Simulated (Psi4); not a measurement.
# CH3F (SMILES CF) at BLYP/def2-TZVPP

Aim: the energy change on altering one bond length of CH3F at BLYP/def2-TZVPP, from 2 runs. 

Program for the calculation: Psi4 1.11.

3 further runs of the same task are left out: 2 that didn't finish, 1 set aside as unsound or not needed.

**Experimental background.**

NIST CCCBDB quotes, for the gas: dipole moment 1.85 D.

How close the calculation comes is told below.

## (1) The structure to begin with

CH3F: 5 atoms, total charge 0, spin state singlet. SMILES: `CF`. The shape is that of a PBE0-D4/def2-TZVP optimisation.

Bond lengths: C1–F2 1.376 Å, C1–H3 1.092 Å, C1–H4 1.092 Å, C1–H5 1.092 Å. Angles: F2–C1–H3 109.1°, F2–C1–H4 109.1°, F2–C1–H5 109.1°, H3–C1–H4 109.9°, H3–C1–H5 109.9°, H4–C1–H5 109.9°.

## (2) The energy at BLYP/def2-TZVPP

The input, ch3f.json:

```json
{
  "schema_name": "qcschema_input",
  "schema_version": 1,
  "molecule": {
    "schema_name": "qcschema_molecule",
    "schema_version": 2,
    "symbols": ["C", "F", "H", "H", "H"],
    "geometry": [-0.09580911, 0.06217199, 0.01473986, 2.06754935, -1.34265041, -0.31860782, -1.73609139, -1.18466931, -0.10960412, -0.1980433, 1.504222, -1.45886857, -0.03741658, 0.96092573, 1.87215167],
    "molecular_charge": 0,
    "molecular_multiplicity": 1,
    "fix_symmetry": "c1",
    "fix_com": true,
    "fix_orientation": true
  },
  "driver": "energy",
  "model": {
    "method": "blyp",
    "basis": "def2-TZVPP"
  },
  "keywords": {
    "puream": true,
    "e_convergence": 1e-09,
    "d_convergence": 1e-08,
    "scf_type": "pk",
    "dft_radial_points": 99,
    "dft_spherical_points": 590,
    "scf_properties": ["MAYER_INDICES", "LOWDIN_CHARGES", "MULLIKEN_CHARGES"]
  }
}
```

Run with:

```bash
$ psi4 --qcschema ch3f.json -n 1 --memory 1600MB
```

stdout, cut to the lines that bear on the results:

```text
[...]
  Running in c1 symmetry.
[...]
  Nuclear repulsion =   37.451250130287576
[...]
  Multiplicity = 1
[...]
  Nalpha       = 9
  Nbeta        = 9
[...]
    Number of basis functions: 104
[...]
   @RKS iter   1:  -139.57064508580416   -2.08337e-01   6.29371e-03 ADIIS/DIIS
[...]
   @RKS iter  10:  -139.77158825644580   -1.64846e-12   2.16688e-09 DIIS
[...]
    Orbital Energies [Eh]
    ---------------------
    Doubly Occupied:
       1A    -24.264059     2A     -9.975655     3A     -1.084347
       4A     -0.627031     5A     -0.435132     6A     -0.424137
       7A     -0.424120     8A     -0.290605     9A     -0.290597
[...]
  @RKS Final Energy:  -139.77158825644580
   => Energetics <=
    Nuclear Repulsion Energy =             37.4512501302875762
    One-Electron Energy =                -266.6170021772177847
    Two-Electron Energy =                 106.3716671966687244
    DFT Exchange-Correlation Energy =     -16.9775034061843151
    Empirical Dispersion Energy =           0.0000000000000000
    VV10 Nonlocal Energy =                  0.0000000000000000
    Total Energy =                       -139.7715882564457957
[...]
 Multipole Moments:
 ------------------------------------------------------------------------------------
     Multipole            Electronic (a.u.)      Nuclear  (a.u.)        Total (a.u.)
 ------------------------------------------------------------------------------------
 L = 1.  Multiply by 2.5417464519 to convert [e a0] to [Debye]
 Dipole X            :        -16.6176196           16.0615382           -0.5560814
 Dipole Y            :         10.7914225          -10.4303433            0.3610792
 Dipole Z            :          2.5610392           -2.4753522            0.0856870
 Magnitude           :                                                    0.6685409
[...]
  Mulliken Charges: (a.u.)
   Center  Symbol    Alpha    Beta     Spin     Total
       1     C     3.03661  3.03661  0.00000 -0.07322
       2     F     4.62360  4.62360  0.00000 -0.24720
       3     H     0.44658  0.44658  0.00000  0.10684
       4     H     0.44661  0.44661  0.00000  0.10678
       5     H     0.44660  0.44660  0.00000  0.10681
   Total alpha =  9.00000, Total beta =  9.00000, Total charge = -0.00000
  Lowdin Charges: (a.u.)
   Center  Symbol    Alpha    Beta     Spin     Total
       1     C     3.04506  3.04506  0.00000 -0.09012
[...]
```

The result, in JSON:

```text
{
 "driver": "energy",
 "model": {
  "method": "blyp",
  "basis": "def2-TZVPP"
 },
 "success": true,
 "return_result": -139.7715882564458,
 "properties": {
  "calcinfo_nbasis": 104,
  "calcinfo_nmo": 104,
  "calcinfo_nalpha": 9,
  "calcinfo_nbeta": 9,
  "calcinfo_natom": 5,
  "nuclear_repulsion_energy": 37.451250130287576,
  "return_energy": -139.7715882564458,
  "scf_one_electron_energy": -266.6170021772178,
  "scf_two_electron_energy": 106.37166719666872,
  "scf_xc_energy": -16.977503406184315,
  "scf_dipole_moment": [-0.556081392120813, 0.3610791868286274, 0.08568696929727926],
  "scf_total_energy": -139.7715882564458,
  "scf_iterations": 10
 }
}
```

Wall time 21 s (1 thread of AMD EPYC 7R43 (Zen 3), shared host); peak memory 0.63 GiB.

## (3) The distorted shape at the same level

The input, input.in:

```
memory 1600 MB

molecule molecule1 {
  0 1
  C     -0.034471    -0.196017     0.241726
  F      1.110329    -0.939417     0.065326
  H     -0.902471    -0.855817     0.175926
  H     -0.104800     0.796000    -0.772000
  H     -0.003571     0.279583     1.224626
  symmetry c1
}

set puream true
set e_convergence 1e-09
set d_convergence 1e-08
set scf_type pk
set dft_radial_points 99
set dft_spherical_points 590

e, wfn = energy('blyp/def2-TZVPP', return_wfn=True)
oeprop(wfn, 'QUADRUPOLE', 'WIBERG_LOWDIN_INDICES', 'MULLIKEN_CHARGES')
```

Run with:

```bash
$ psi4 input.in input.out -n 1
```

input.out, cut to the lines that bear on the results:

```text
[...]
  Running in c1 symmetry.
[...]
  Nuclear repulsion =   36.431437655042977
[...]
  Multiplicity = 1
[...]
  Nalpha       = 9
  Nbeta        = 9
[...]
    Number of basis functions: 104
[...]
   @RKS iter   1:  -139.54183318774454   -2.45054e-01   6.08806e-03 ADIIS/DIIS
[...]
   @RKS iter  11:  -139.73873342607806   -1.50635e-12   1.72374e-09 DIIS
[...]
  @RKS Final Energy:  -139.73873342607806
   => Energetics <=
    Nuclear Repulsion Energy =             36.4314376550429770
    One-Electron Energy =                -264.5317904110327163
    Two-Electron Energy =                 105.2437170631160370
    DFT Exchange-Correlation Energy =     -16.8820977332043363
    Empirical Dispersion Energy =           0.0000000000000000
    VV10 Nonlocal Energy =                  0.0000000000000000
    Total Energy =                       -139.7387334260780563
[...]
 Multipole Moments:
 ------------------------------------------------------------------------------------
     Multipole            Electronic (a.u.)      Nuclear  (a.u.)        Total (a.u.)
 ------------------------------------------------------------------------------------
 L = 1.  Multiply by 2.5417464519 to convert [e a0] to [Debye]
 Dipole X            :          2.5540064           -3.0752392           -0.5212327
 Dipole Y            :         -1.9452761            2.1897627            0.2444866
 Dipole Z            :         -0.0832300            0.2652844            0.1820545
 Magnitude           :                                                    0.6038221
 L = 2.  Multiply by 1.3450342976 to convert [e a0^2] to [Debye ang]
 Quadrupole XX       :        -37.1128066           27.8438809           -9.2689257
 Quadrupole XY       :         15.1369140          -14.9120118            0.2249023
[...]
  Mulliken Charges: (a.u.)
   Center  Symbol    Alpha    Beta     Spin     Total
       1     C     3.02430  3.02430  0.00000 -0.04861
       2     F     4.61269  4.61269  0.00000 -0.22539
       3     H     0.43760  0.43760  0.00000  0.12481
       4     H     0.48779  0.48779  0.00000  0.02441
       5     H     0.43761  0.43761  0.00000  0.12477
   Total alpha =  9.00000, Total beta =  9.00000, Total charge = -0.00000
  Wiberg Bond Indices using Orthogonal Lowdin Orbitals:
[...]
```

It took 20 s on 1 thread of AMD EPYC 7R43 (Zen 3), shared host; peak memory 0.63 GiB.

## (4) Results

At BLYP/def2-TZVPP:

| quantity | value |
| --- | --- |
| first shape: total energy | -139.77159 Eh |
| first shape: dipole moment | 1.70 D |
| first shape: HOMO energy | -7.91 eV |
| first shape: LUMO energy | 0.76 eV |
| first shape: HOMO–LUMO gap | 8.67 eV |
| distorted shape: total energy | -139.73873 Eh |
| distorted shape: dipole moment | 1.53 D |
| distorted shape: HOMO energy | -7.61 eV |
| distorted shape: LUMO energy | -0.25 eV |
| distorted shape: HOMO–LUMO gap | 7.36 eV |
| energy change with the C1–H4 bond stretched from 1.092 to 1.420 Å | 0.894 eV |

**Reading.** With the C1–H4 bond stretched from 1.092 to 1.420 Å the energy rises by 0.89 eV (86.3 kJ/mol). The first shape isn't relaxed at this level, so the change isn't measured from a minimum. The measured dipole moment is 1.85 D (NIST CCCBDB); the computed value is 0.15 D (8 %) too low.
